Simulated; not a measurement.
# Al₂H (doublet): SPW92, PBE, BLYP over a scan of the distance Al1–H3, cc-pVDZ, part 2 of 3

Gaussian basis; cc-pVDZ, all electrons in the functionals. Earlier steps stand in the parts before.

### 13 PBE, 1.311 Å

in.yaml reads:

```yaml
crystal:
  periodic: [false, false, false]
  atoms:
    - {symbol: Al, position_ang: [0.000000, 0.000000, 0.455313]}
    - {symbol: Al, position_ang: [0.000000, 0.000000, -2.221625]}
    - {symbol: H, position_ang: [0.000000, 0.000000, 1.766313]}
basis:
  gaussian: {orbitals: cc-pVDZ}
magnetization: {spin_polarized: true, initial_magnetization: 1}
hamiltonian: {xc: {name: PBE}}
output: {orbitals: {seedname: orbitals}}
```

The run is started by

```bash
> dft run in.yaml --threads 1 --pin off --events-out ev --progress --plain --max-ram 2393MiB
```

Output, shortened:

```text
Functional definition: PBE
  name "PBE"
  cite "Perdew, Burke & Ernzerhof, Phys. Rev. Lett. 77, 3865 (1996) doi:10.1103/PhysRevLett.77.3865"
  parent pbe
[...]
406 factors; integrals over basis functions are off by at most 1.3e-3 eV
[...]
mean field -13199.26721774 eV, -485.0641234672 hartree, gradient 3.3e-6 eV, S^2 0.756445; 11 other end points of the search recorded, 0 dependent functions left out
reference -13199.26725326 eV, -485.0641247725 hartree; 14, 13 occupied and 27, 28 virtual orbitals, 406 factors
Total energy: -13199.26725326 eV, -485.0641247725 hartree
```

Wall time 2.8 s (1 thread of Intel Xeon Platinum 8488C, shared host).

From the report: ⟨S²⟩ of the determinant 0.756 (pure doublet: 0.75).

### 14 PBE, 1.478 Å

in.yaml reads:

```yaml
crystal:
  periodic: [false, false, false]
  atoms:
    - {symbol: Al, position_ang: [0.000000, 0.000000, 0.399646]}
    - {symbol: Al, position_ang: [0.000000, 0.000000, -2.277292]}
    - {symbol: H, position_ang: [0.000000, 0.000000, 1.877646]}
basis:
  gaussian: {orbitals: cc-pVDZ}
magnetization: {spin_polarized: true, initial_magnetization: 1}
hamiltonian: {xc: {name: PBE}}
output: {orbitals: {seedname: orbitals}}
```

The command is unchanged.

Output, shortened:

```text
Functional definition: PBE
  name "PBE"
  cite "Perdew, Burke & Ernzerhof, Phys. Rev. Lett. 77, 3865 (1996) doi:10.1103/PhysRevLett.77.3865"
  parent pbe
[...]
406 factors; integrals over basis functions are off by at most 1.2e-3 eV
[...]
mean field -13200.00914386 eV, -485.0913887494 hartree, gradient 6.7e-6 eV, S^2 0.756310; 9 other end points of the search recorded, 0 dependent functions left out
reference -13200.00917920 eV, -485.0913900481 hartree; 14, 13 occupied and 27, 28 virtual orbitals, 406 factors
Total energy: -13200.00917920 eV, -485.0913900481 hartree
```

It took 2.6 s on 1 thread of Intel Xeon Platinum 8488C, shared host.

From the report: ⟨S²⟩ of the determinant 0.756 (pure doublet: 0.75).

### 15 PBE, 1.619 Å

in.yaml reads:

```yaml
crystal:
  periodic: [false, false, false]
  atoms:
    - {symbol: Al, position_ang: [0.000000, 0.000000, 0.352569]}
    - {symbol: Al, position_ang: [0.000000, 0.000000, -2.324369]}
    - {symbol: H, position_ang: [0.000000, 0.000000, 1.971799]}
basis:
  gaussian: {orbitals: cc-pVDZ}
magnetization: {spin_polarized: true, initial_magnetization: 1}
hamiltonian: {xc: {name: PBE}}
output: {orbitals: {seedname: orbitals}}
```

The command is unchanged.

Output, shortened:

```text
Functional definition: PBE
  name "PBE"
  cite "Perdew, Burke & Ernzerhof, Phys. Rev. Lett. 77, 3865 (1996) doi:10.1103/PhysRevLett.77.3865"
  parent pbe
[...]
406 factors; integrals over basis functions are off by at most 1.0e-3 eV
[...]
mean field -13200.18853717 eV, -485.0979813319 hartree, gradient 2.1e-6 eV, S^2 0.756156; 10 other end points of the search recorded, 0 dependent functions left out
reference -13200.18857230 eV, -485.0979826229 hartree; 14, 13 occupied and 27, 28 virtual orbitals, 406 factors
Total energy: -13200.18857230 eV, -485.0979826229 hartree
```

Wall time 2 s (1 thread of Intel Xeon Platinum 8488C, shared host).

From the report: ⟨S²⟩ of the determinant 0.756 (pure doublet: 0.75).

### 16 PBE, 1.737 Å

in.yaml reads:

```yaml
crystal:
  periodic: [false, false, false]
  atoms:
    - {symbol: Al, position_ang: [0.000000, 0.000000, 0.313313]}
    - {symbol: Al, position_ang: [0.000000, 0.000000, -2.363625]}
    - {symbol: H, position_ang: [0.000000, 0.000000, 2.050313]}
basis:
  gaussian: {orbitals: cc-pVDZ}
magnetization: {spin_polarized: true, initial_magnetization: 1}
hamiltonian: {xc: {name: PBE}}
output: {orbitals: {seedname: orbitals}}
```

The command is unchanged.

Output, shortened:

```text
Functional definition: PBE
  name "PBE"
  cite "Perdew, Burke & Ernzerhof, Phys. Rev. Lett. 77, 3865 (1996) doi:10.1103/PhysRevLett.77.3865"
  parent pbe
[...]
406 factors; integrals over basis functions are off by at most 9.3e-4 eV
[...]
mean field -13200.15745262 eV, -485.0968389957 hartree, gradient 1.6e-5 eV, S^2 0.755995; 10 other end points of the search recorded, 0 dependent functions left out
reference -13200.15748778 eV, -485.0968402878 hartree; 14, 13 occupied and 27, 28 virtual orbitals, 406 factors
Total energy: -13200.15748778 eV, -485.0968402878 hartree
```

It took 2 s on 1 thread of Intel Xeon Platinum 8488C, shared host.

From the report: ⟨S²⟩ of the determinant 0.756 (pure doublet: 0.75).

From 1.619 Å: +0.031 eV.

### 17 PBE, 1.995 Å

in.yaml reads:

```yaml
crystal:
  periodic: [false, false, false]
  atoms:
    - {symbol: Al, position_ang: [0.000000, 0.000000, 0.227313]}
    - {symbol: Al, position_ang: [0.000000, 0.000000, -2.449625]}
    - {symbol: H, position_ang: [0.000000, 0.000000, 2.222313]}
basis:
  gaussian: {orbitals: cc-pVDZ}
magnetization: {spin_polarized: true, initial_magnetization: 1}
hamiltonian: {xc: {name: PBE}}
output: {orbitals: {seedname: orbitals}}
```

Launched as before.

Output, shortened:

```text
Functional definition: PBE
  name "PBE"
  cite "Perdew, Burke & Ernzerhof, Phys. Rev. Lett. 77, 3865 (1996) doi:10.1103/PhysRevLett.77.3865"
  parent pbe
[...]
406 factors; integrals over basis functions are off by at most 1.2e-3 eV
[...]
mean field -13199.79973071 eV, -485.0836929579 hartree, gradient 3.1e-6 eV, S^2 0.755577; 10 other end points of the search recorded, 0 dependent functions left out
reference -13199.79976537 eV, -485.0836942316 hartree; 14, 13 occupied and 27, 28 virtual orbitals, 406 factors
Total energy: -13199.79976537 eV, -485.0836942316 hartree
```

It took 2.7 s on 1 thread of Intel Xeon Platinum 8488C, shared host.

From the report: ⟨S²⟩ of the determinant 0.756 (pure doublet: 0.75).

From 1.619 Å: +0.389 eV.

### 18 PBE, 2.271 Å

in.yaml reads:

```yaml
crystal:
  periodic: [false, false, false]
  atoms:
    - {symbol: Al, position_ang: [0.000000, 0.000000, 0.135313]}
    - {symbol: Al, position_ang: [0.000000, 0.000000, -2.541625]}
    - {symbol: H, position_ang: [0.000000, 0.000000, 2.406313]}
basis:
  gaussian: {orbitals: cc-pVDZ}
magnetization: {spin_polarized: true, initial_magnetization: 1}
hamiltonian: {xc: {name: PBE}}
output: {orbitals: {seedname: orbitals}}
```

Launched as before.

Output, shortened:

```text
Functional definition: PBE
  name "PBE"
  cite "Perdew, Burke & Ernzerhof, Phys. Rev. Lett. 77, 3865 (1996) doi:10.1103/PhysRevLett.77.3865"
  parent pbe
[...]
406 factors; integrals over basis functions are off by at most 1.1e-3 eV
[...]
mean field -13199.26192127 eV, -485.0639288258 hartree, gradient 2.1e-6 eV, S^2 0.755322; 13 other end points of the search recorded, 0 dependent functions left out
reference -13199.26195608 eV, -485.0639301047 hartree; 14, 13 occupied and 27, 28 virtual orbitals, 406 factors
Total energy: -13199.26195608 eV, -485.0639301047 hartree
```

Wall time 2.8 s (1 thread of Intel Xeon Platinum 8488C, shared host).

From the report: ⟨S²⟩ of the determinant 0.755 (pure doublet: 0.75).

From 1.619 Å: +0.927 eV.

### 19 PBE, 2.548 Å

in.yaml reads:

```yaml
crystal:
  periodic: [false, false, false]
  atoms:
    - {symbol: Al, position_ang: [0.000000, 0.000000, 0.042979]}
    - {symbol: Al, position_ang: [0.000000, 0.000000, -2.633959]}
    - {symbol: H, position_ang: [0.000000, 0.000000, 2.590979]}
basis:
  gaussian: {orbitals: cc-pVDZ}
magnetization: {spin_polarized: true, initial_magnetization: 1}
hamiltonian: {xc: {name: PBE}}
output: {orbitals: {seedname: orbitals}}
```

Same command.

Output, shortened:

```text
Functional definition: PBE
  name "PBE"
  cite "Perdew, Burke & Ernzerhof, Phys. Rev. Lett. 77, 3865 (1996) doi:10.1103/PhysRevLett.77.3865"
  parent pbe
[...]
406 factors; integrals over basis functions are off by at most 9.4e-4 eV
[...]
mean field -13198.72686833 eV, -485.0442659929 hartree, gradient 1.5e-5 eV, S^2 0.757935; 14 other end points of the search recorded, 0 dependent functions left out
reference -13198.72690303 eV, -485.0442672678 hartree; 14, 13 occupied and 27, 28 virtual orbitals, 406 factors
Total energy: -13198.72690303 eV, -485.0442672678 hartree
```

It took 3 s on 1 thread of Intel Xeon Platinum 8488C, shared host.

From the report: ⟨S²⟩ of the determinant 0.758 (pure doublet: 0.75).

From 1.619 Å: +1.462 eV.

### 20 PBE, 2.950 Å

in.yaml reads:

```yaml
crystal:
  periodic: [false, false, false]
  atoms:
    - {symbol: Al, position_ang: [0.000000, 0.000000, -0.091021]}
    - {symbol: Al, position_ang: [0.000000, 0.000000, -2.767959]}
    - {symbol: H, position_ang: [0.000000, 0.000000, 2.858979]}
basis:
  gaussian: {orbitals: cc-pVDZ}
magnetization: {spin_polarized: true, initial_magnetization: 1}
hamiltonian: {xc: {name: PBE}}
output: {orbitals: {seedname: orbitals}}
```

The command is unchanged.

Output, shortened:

```text
Functional definition: PBE
  name "PBE"
  cite "Perdew, Burke & Ernzerhof, Phys. Rev. Lett. 77, 3865 (1996) doi:10.1103/PhysRevLett.77.3865"
  parent pbe
[...]
406 factors; integrals over basis functions are off by at most 7.8e-4 eV
[...]
mean field -13198.10980356 eV, -485.0215892807 hartree, gradient 1.0e-5 eV, S^2 1.076181; 15 other end points of the search recorded, 0 dependent functions left out
reference -13198.10983996 eV, -485.0215906184 hartree; 14, 13 occupied and 27, 28 virtual orbitals, 406 factors
Total energy: -13198.10983996 eV, -485.0215906184 hartree
```

Wall time 3.8 s (1 thread of Intel Xeon Platinum 8488C, shared host).

From the report: ⟨S²⟩ of the determinant 1.076 (pure doublet: 0.75).

From 1.619 Å: +2.079 eV.

### 21 PBE, 3.588 Å

in.yaml reads:

```yaml
crystal:
  periodic: [false, false, false]
  atoms:
    - {symbol: Al, position_ang: [0.000000, 0.000000, -0.303687]}
    - {symbol: Al, position_ang: [0.000000, 0.000000, -2.980625]}
    - {symbol: H, position_ang: [0.000000, 0.000000, 3.284313]}
basis:
  gaussian: {orbitals: cc-pVDZ}
magnetization: {spin_polarized: true, initial_magnetization: 1}
hamiltonian: {xc: {name: PBE}}
output: {orbitals: {seedname: orbitals}}
```

Same command.

Output, shortened:

```text
Functional definition: PBE
  name "PBE"
  cite "Perdew, Burke & Ernzerhof, Phys. Rev. Lett. 77, 3865 (1996) doi:10.1103/PhysRevLett.77.3865"
  parent pbe
[...]
406 factors; integrals over basis functions are off by at most 6.9e-4 eV
[...]
mean field -13197.71108601 eV, -485.0069366811 hartree, gradient 5.7e-6 eV, S^2 1.578174; 18 other end points of the search recorded, 0 dependent functions left out
reference -13197.71112620 eV, -485.0069381580 hartree; 14, 13 occupied and 27, 28 virtual orbitals, 406 factors
Total energy: -13197.71112620 eV, -485.0069381580 hartree
```

It took 4.5 s on 1 thread of Intel Xeon Platinum 8488C, shared host.

From the report: ⟨S²⟩ of the determinant 1.578 (pure doublet: 0.75). The determinant is far from a pure spin state, so its energy mixes those of several spin states (harmless only where they are near-degenerate, as at dissociation).

From 1.619 Å: +2.477 eV.

### 22 PBE, 4.328 Å

in.yaml reads:

```yaml
crystal:
  periodic: [false, false, false]
  atoms:
    - {symbol: Al, position_ang: [0.000000, 0.000000, -0.550354]}
    - {symbol: Al, position_ang: [0.000000, 0.000000, -3.227292]}
    - {symbol: H, position_ang: [0.000000, 0.000000, 3.777646]}
basis:
  gaussian: {orbitals: cc-pVDZ}
magnetization: {spin_polarized: true, initial_magnetization: 1}
hamiltonian: {xc: {name: PBE}}
output: {orbitals: {seedname: orbitals}}
```

Same command.

Output, shortened:

```text
Functional definition: PBE
  name "PBE"
  cite "Perdew, Burke & Ernzerhof, Phys. Rev. Lett. 77, 3865 (1996) doi:10.1103/PhysRevLett.77.3865"
  parent pbe
[...]
407 factors; integrals over basis functions are off by at most 6.9e-4 eV
[...]
mean field -13197.61646072 eV, -485.0034592658 hartree, gradient 2.6e-6 eV, S^2 1.745641; 29 other end points of the search recorded, 0 dependent functions left out
reference -13197.61650263 eV, -485.0034608061 hartree; 14, 13 occupied and 27, 28 virtual orbitals, 407 factors
Total energy: -13197.61650263 eV, -485.0034608061 hartree
```

It took 12 s on 1 thread of Intel Xeon Platinum 8488C, shared host.

From the report: ⟨S²⟩ of the determinant 1.746 (pure doublet: 0.75). The determinant is far from a pure spin state, so its energy mixes those of several spin states (harmless only where they are near-degenerate, as at dissociation).

From 1.619 Å: +2.572 eV.

### 23 PBE, 5.455 Å

in.yaml reads:

```yaml
crystal:
  periodic: [false, false, false]
  atoms:
    - {symbol: Al, position_ang: [0.000000, 0.000000, -0.926021]}
    - {symbol: Al, position_ang: [0.000000, 0.000000, -3.602959]}
    - {symbol: H, position_ang: [0.000000, 0.000000, 4.528979]}
basis:
  gaussian: {orbitals: cc-pVDZ}
magnetization: {spin_polarized: true, initial_magnetization: 1}
hamiltonian: {xc: {name: PBE}}
output: {orbitals: {seedname: orbitals}}
```

Launched as before.

Output, shortened:

```text
Functional definition: PBE
  name "PBE"
  cite "Perdew, Burke & Ernzerhof, Phys. Rev. Lett. 77, 3865 (1996) doi:10.1103/PhysRevLett.77.3865"
  parent pbe
[...]
406 factors; integrals over basis functions are off by at most 7.1e-4 eV
[...]
mean field -13197.60268476 eV, -485.0029530086 hartree, gradient 8.5e-7 eV, S^2 1.756452; 30 other end points of the search recorded, 0 dependent functions left out
reference -13197.60273051 eV, -485.0029546897 hartree; 14, 13 occupied and 27, 28 virtual orbitals, 406 factors
Total energy: -13197.60273051 eV, -485.0029546897 hartree
```

Run time: 13 s. Hardware: 1 thread of Intel Xeon Platinum 8488C, shared host.

From the report: ⟨S²⟩ of the determinant 1.756 (pure doublet: 0.75). The determinant is far from a pure spin state, so its energy mixes those of several spin states (harmless only where they are near-degenerate, as at dissociation).

From 1.619 Å: +2.586 eV.

### 24 BLYP, 1.311 Å

in.yaml reads:

```yaml
crystal:
  periodic: [false, false, false]
  atoms:
    - {symbol: Al, position_ang: [0.000000, 0.000000, 0.455313]}
    - {symbol: Al, position_ang: [0.000000, 0.000000, -2.221625]}
    - {symbol: H, position_ang: [0.000000, 0.000000, 1.766313]}
basis:
  gaussian: {orbitals: cc-pVDZ}
magnetization: {spin_polarized: true, initial_magnetization: 1}
hamiltonian: {xc: {name: BLYP}}
```

The command is unchanged.

Output, shortened:

```text
Functional definition: BLYP
  name "BLYP"
  cite "Becke, Phys. Rev. A 38, 3098 (1988) doi:10.1103/PhysRevA.38.3098"
  cite "Lee, Yang & Parr, Phys. Rev. B 37, 785 (1988) doi:10.1103/PhysRevB.37.785"
[...]
406 factors; integrals over basis functions are off by at most 1.3e-3 eV
[...]
mean field -13206.94439793 eV, -485.3462546355 hartree, gradient 5.0e-6 eV, S^2 0.753939; 11 other end points of the search recorded, 0 dependent functions left out
reference -13206.94467324 eV, -485.3462647530 hartree; 14, 13 occupied and 27, 28 virtual orbitals, 406 factors
Total energy: -13206.94467324 eV, -485.3462647530 hartree
```

It took 2.5 s on 1 thread of Intel Xeon Platinum 8488C, shared host.

From the report: ⟨S²⟩ of the determinant 0.754 (pure doublet: 0.75).

### 25 BLYP, 1.478 Å

in.yaml reads:

```yaml
crystal:
  periodic: [false, false, false]
  atoms:
    - {symbol: Al, position_ang: [0.000000, 0.000000, 0.399646]}
    - {symbol: Al, position_ang: [0.000000, 0.000000, -2.277292]}
    - {symbol: H, position_ang: [0.000000, 0.000000, 1.877646]}
basis:
  gaussian: {orbitals: cc-pVDZ}
magnetization: {spin_polarized: true, initial_magnetization: 1}
hamiltonian: {xc: {name: BLYP}}
```

The command is unchanged.

Output, shortened:

```text
Functional definition: BLYP
  name "BLYP"
  cite "Becke, Phys. Rev. A 38, 3098 (1988) doi:10.1103/PhysRevA.38.3098"
  cite "Lee, Yang & Parr, Phys. Rev. B 37, 785 (1988) doi:10.1103/PhysRevB.37.785"
[...]
406 factors; integrals over basis functions are off by at most 1.2e-3 eV
[...]
mean field -13207.66732384 eV, -485.3728216728 hartree, gradient 1.1e-5 eV, S^2 0.753870; 9 other end points of the search recorded, 0 dependent functions left out
reference -13207.66760140 eV, -485.3728318727 hartree; 14, 13 occupied and 27, 28 virtual orbitals, 406 factors
Total energy: -13207.66760140 eV, -485.3728318727 hartree
```

It took 2.4 s on 1 thread of Intel Xeon Platinum 8488C, shared host.

From the report: ⟨S²⟩ of the determinant 0.754 (pure doublet: 0.75).

(Part 2 of 3 ends here.)
